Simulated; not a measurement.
# hcp Zn, bulk modulus

Reference value: 69.7 GPa (measured, zero-point energy and finite temperature contributions removed, our sources range from 64.7 to 69.7; as tabulated in doi:10.1021/acs.jctc.3c00612).

```
level (code)           value (GPa)  cell (Å³/atom)
---------------------  -----------  --------------
LDA                  92.4           13.62
PBE                  62.5           15.24
PBE-D4               76.2           14.54
r²SCAN+rVV10            …           14.21
```

### Question
Some entries are withheld; supply them.

### Answer

- r²SCAN+rVV10, value (GPa): 81.6

Errors against the reference: LDA +33 %, PBE -10.3 %, PBE-D4 +9.3 %, r²SCAN+rVV10 +17.1 %.

Once the reference is moved by up to 7.2 % (a margin picked here for doubts on the reference and the settings) and values within 1.7 % count as equal, the nearest can be PBE-D4 (+9.3 %) or PBE (-10.3 %). Among them LDA (+33 %) misses by most.

Published values of wave-function and many-body methods: 70.2 ± 0.4 GPa (published DMC value, as the paper gives it (see its text on zero-point and thermal terms); Santana et al. (2015), arXiv:1406.3169).

Each level is taken at its own relaxed cell. Cutoffs differ between the levels. The program's density-functional and Hartree–Fock values are scalar-relativistic unless marked +SOC, with PAW data made under PBE.

Differences are worked out from the printed values.
